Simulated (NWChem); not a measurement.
# One shape, several levels: C2H4 (ethylene)

Aim: a comparison of 6 runs (HF/STO-3G, HF/def2-SVP, B3LYP/6-311+G**, PBE/def2-TZVP, r2SCAN/def2-TZVP, CCSD(T)/def2-SVP) of C2H4 (ethylene). 

Program for the calculation: NWChem 7.3.0.

2 further runs of the same task are left out: 2 set aside as unsound or not needed.

**What is known from experiment.**

Ethylene is a planar molecule of D₂h symmetry, its two CH₂ groups joined by a σ and a π bond, and the spin–spin couplings map this framework. They were measured by ¹³C NMR on gaseous, doubly enriched ¹³C₂H₄ at room temperature and extrapolated to zero density. The one-bond couplings are ¹J(C,C) = 67.92 ± 0.02 Hz and ¹J(C,H) = 156.03 ± 0.02 Hz, and ²J(C,H) is −2.55 Hz [1]. Between protons the coupling is 2.53 Hz within a CH₂ group, 11.81 Hz cis and 19.18 Hz trans across the double bond, each ± 0.02 Hz [1]. The absolute shieldings of the isolated molecule, referenced to external liquid TMS, are 64.367 ± 0.003 ppm for ¹³C and 25.462 ± 0.002 ppm for ¹H [1].

The molecular symmetry divides the vibrations into infrared-active and infrared-inactive sets. Gas-phase fundamentals quoted from earlier work include the active modes ν₇ (CH₂ wag) at 949.3, ν₁₂ (CH₂ scissoring) at 1443.5, ν₁₁ (CH stretch) at 2988.7 and ν₉ (CH stretch) at 3105.5 cm⁻¹, and the inactive ν₈ at 943 and ν₃ (scissoring) at 1342 cm⁻¹ [4]. Anharmonicity is decisive for the CH stretches, whose harmonic wavenumbers lie higher by roughly 150 cm⁻¹.

Condensed surroundings move these bands unevenly. For ethylene held in a type I clathrate hydrate at 6 K, tentative assignments put ν₇ at 949.54, a component of ν₁₂ at 1434.79, ν₁₁ at 2974.33 and ν₉ at 3090.16 cm⁻¹ [4]. The wag is thus almost unmoved, while the CH stretches fall by 14–15 cm⁻¹. Bands tentatively given to ν₈ (937.25), ν₄ (1023.79), ν₆ (1222.66) and ν₃ (1338.13 cm⁻¹) also appear there [4], presumably because the water cage lowers the symmetry. Ethylene formed by adding hydrogen atoms to C₂H₂ ice at 10 K shows ν₇ at 956 and ν₁₂ at 1437 cm⁻¹ in reflection–absorption spectra [3]; the wag is here about 7 cm⁻¹ above its gas value.

Ethylene gas flowing in argon over activated carbon gave bands at 950, 1420, 2970 and 3129 cm⁻¹ [5]. The first agrees with ν₇. The others lie 19–24 cm⁻¹ from the nearest infrared-active gas-phase fundamentals listed here, possibly because they mark maxima of rotational envelopes, and are doubtful as band origins.

The π electrons give rise to the first strong absorption in the vacuum ultraviolet. At 1 mbar, ethylene gas shows a doublet with peaks at 172.8 and 174.1 nm [6], or 7.1–7.2 eV. The peaks stand on a continuum, and added argon shifts them to the red [6]. They fall where the π→3s Rydberg transition is known to begin, overlapping the broad π→π* band, so neither is a vertical π→π* energy.

Although it has no dipole moment, the neutral molecule binds a positron: resonant annihilation in low-pressure gas gives a binding energy of 20 ± 10 meV, the wide error bar reflecting additional uncertainties in the measurement [2].

Sources

[1] "Gas-Phase Studies of NMR Shielding and Indirect Spin–Spin Coupling in 13C-Enriched Ethane and Ethylene" (2024, doi:10.3390/molecules29184460)
[2] "Effect of chlorination on positron binding to hydrocarbons: experiment and theory" (2021, arXiv:2104.05338)
[3] "Formation of complex molecules in translucent clouds: Acetaldehyde, vinyl alcohol, ketene, and ethanol via nonenergetic processing of C2H2 ice" (2020, arXiv:2002.06971)
[4] "Infrared spectroscopy of clathrate hydrates for planetary science: the ethylene case" (2021, arXiv:2104.07107)
[5] "Ethylene Elimination Using Activated Carbons Obtained from Baru (Dipteryx alata vog.) Waste and Impregnated with Copper Oxide" (2024, doi:10.3390/molecules29122717)
[6] "Absorption spectroscopy of xenon and ethylene-noble gas mixtures at high pressure: Towards Bose-Einstein condensation of vacuum ultraviolet photons" (2016, arXiv:1608.00502)

The runs below aren't set against these values.

## Step 1: Starting point

C2H4: 6 atoms, total charge 0, spin state singlet. SMILES: `C=C`. The shape is that of a PBE0-D4/def2-TZVP optimisation.

Bond lengths: C1–C2 1.323 Å, C1–H3 1.085 Å, C1–H4 1.085 Å, C2–H5 1.085 Å, C2–H6 1.085 Å. Angles: C1–C2–H5 121.7°, C1–C2–H6 121.7°, C2–C1–H3 121.7°, C2–C1–H4 121.7°, H5–C2–H6 116.7°, H3–C1–H4 116.7°.

## Step 2: Energy and forces at HF/STO-3G (run 1)

File job.nw:

```
start job
memory total 2200 mb
geometry units angstrom noautosym nocenter noautoz
 C     -0.087440    -0.639940    -0.142820
 C      0.087490     0.639940     0.142810
 H      0.031980    -1.412740     0.608940
 H     -0.357440    -0.969100    -1.140500
 H     -0.032090     1.412740    -0.608910
 H      0.357510     0.969090     1.140480
end
basis spherical bse
 C library STO-3G
 H library STO-3G
end
scf
 thresh 1e-08
 maxiter 80
end
task scf gradient
```

On the command line:

```
nwchem job.nw > job.out
```

Output:

```text
[...]
  functions       =    14
[...]
  wavefunction    = RHF
[...]
         Total SCF energy =    -77.073436576895
      One-electron energy =   -169.734879811670
      Two-electron energy =     59.175023370261
 Nuclear repulsion energy =     33.486419864514
        Time for solution =      0.1s
[...]
                         RHF ENERGY GRADIENTS
    atom               coordinates                        gradient
                 x          y          z           x          y          z
   1 C      -0.165238  -1.209311  -0.269891   -0.003535  -0.025811  -0.005765
   2 C       0.165332   1.209311   0.269872    0.003547   0.025821   0.005763
   3 H       0.060433  -2.669691   1.150730    0.000605  -0.000885   0.002805
   4 H      -0.675464  -1.831333  -2.155232   -0.000648   0.000555  -0.002874
   5 H      -0.060641   2.669691  -1.150673   -0.000621   0.000879  -0.002796
   6 H       0.675596   1.831315   2.155195    0.000652  -0.000559   0.002868
[...]
```

Run time: 0.75 s. Hardware: 1 thread of Intel Xeon 6975P-C (Granite Rapids), shared host; peak memory 0.1 GiB.

## Step 3: Energy and forces at HF/def2-SVP (run 2)

File run.xyz:

```xyz
6
C2H4 gradient
C     -0.087440    -0.639940    -0.142820
C      0.087490     0.639940     0.142810
H      0.031980    -1.412740     0.608940
H     -0.357440    -0.969100    -1.140500
H     -0.032090     1.412740    -0.608910
H      0.357510     0.969090     1.140480
```

File run.nw:

```
START run
TITLE "C2H4 gradient"
memory total 2200 mb
charge 0
GEOMETRY noautosym nocenter noautoz
  load run.xyz
END
BASIS spherical bse
  C library def2-SVP
  H library def2-SVP
END
SCF
  thresh 1e-08
  maxiter 80
  print low
END
TASK scf gradient
```

On the command line:

```
nwchem run.nw > run.out
```

Output:

```text
[...]
  functions       =    48
[...]
  wavefunction    = RHF
[...]
         Total SCF energy =    -77.977979300425
      One-electron energy =   -170.150942457022
      Two-electron energy =     58.686543292083
 Nuclear repulsion energy =     33.486419864514
        Time for solution =      1.0s
[...]
                         RHF ENERGY GRADIENTS
    atom               coordinates                        gradient
                 x          y          z           x          y          z
   1 C      -0.165238  -1.209311  -0.269891   -0.000431  -0.003106  -0.000697
   2 C       0.165332   1.209311   0.269872    0.000441   0.003113   0.000695
   3 H       0.060433  -2.669691   1.150730    0.000101  -0.000476   0.000594
   4 H      -0.675464  -1.831333  -2.155232   -0.000184  -0.000140  -0.000728
   5 H      -0.060641   2.669691  -1.150673   -0.000114   0.000471  -0.000587
   6 H       0.675596   1.831315   2.155195    0.000186   0.000137   0.000723
 Task  times  cpu:        1.3s     wall:        1.3s
 Total times  cpu:        1.3s     wall:        1.3s
```

It took 1.9 s on 1 thread of Intel Xeon 6975P-C (Granite Rapids), shared host; peak memory 0.1 GiB.

Runs 3 to 5 aren't shown in full; the table further down has their settings and results.

## Step 4: The energy at CCSD(T)/def2-SVP (run 6)

File c2h4.nw:

```
start c2h4
title "C2H4"
memory total 2200 mb
charge 0

geometry units angstroms noautosym nocenter noautoz
  C    -0.087440   -0.639940   -0.142820
  C     0.087490    0.639940    0.142810
  H     0.031980   -1.412740    0.608940
  H    -0.357440   -0.969100   -1.140500
  H    -0.032090    1.412740   -0.608910
  H     0.357510    0.969090    1.140480
end

basis spherical bse
  C library def2-SVP
  H library def2-SVP
end

scf
  thresh 1e-08
  maxiter 80
end

ccsd
  freeze core 2
  maxiter 60
end

task ccsd(t) energy
```

On the command line:

```
nwchem c2h4.nw > c2h4.out
```

Output:

```text
[...]
  functions       =    48
[...]
  wavefunction    = RHF
[...]
         Total SCF energy =    -77.977979300430
      One-electron energy =   -170.150942457055
      Two-electron energy =     58.686543292111
 Nuclear repulsion energy =     33.486419864514
        Time for solution =      1.1s
[...]
 Total MP2 energy:            -78.252031926294052
[...]
             energy      energy      error      ampl     ampl      Block
                                                time     time      time
[...]
 Total CCSD energy:            -78.281755698036079
[...]
 Total CCSD+T(CCSD) energy:            -78.291885341633787
[...]
 Total CCSD(T) energy:                 -78.291562450489010
[...]
```

Run time: 9 s. Hardware: 1 thread of Intel Xeon 6975P-C (Granite Rapids), shared host; peak memory 0.12 GiB.

## Step 5: Overview of the runs

```
run             level  iteration cap   module  energy (Eh)  HOMO energy (eV)  LUMO energy (eV)  HOMO–LUMO gap (eV)  wall time
  1         HF/STO-3G             80      scf   -77.073437             -8.95              8.78               17.73     0.75 s
  2       HF/def2-SVP             80      scf   -77.977979                 –                 –                   –      1.9 s
  3   B3LYP/6-311+G**            100      dft   -78.615471                 –                 –                   –       13 s
  4     PBE/def2-TZVP            100      dft   -78.500137             -6.76             -0.93                5.83       20 s
  5  r2SCAN/def2-TZVP            100      dft   -78.560906             -6.97             -0.65                6.32       28 s
  6  CCSD(T)/def2-SVP             80  ccsd(t)   -78.291562            -10.32              4.55               14.88        9 s
```

## Step 6: Outcome

| quantity | value |
| --- | --- |
| run 6: total energy | -78.29156 Eh |
| run 6: HOMO energy (Hartree–Fock orbitals) | -10.32 eV |
| run 6: LUMO energy (Hartree–Fock orbitals) | 4.55 eV |
| run 6: HOMO–LUMO gap (Hartree–Fock orbitals) | 14.88 eV |
| run 6: correlation energy (2 core orbitals frozen) | -313.6 mEh |
| run 6: (T) correction | -9.81 mEh |

In words: Over runs 1, 4, 5 the HOMO–LUMO gap runs from 5.83 eV (PBE/def2-TZVP) to 17.73 eV (HF/STO-3G). The two ends differ in method and basis. Totals of different functionals can't be ranked against each other. In run 1 the basis is minimal, so the values are rough. All runs together took 73 s, the longest 28 s.
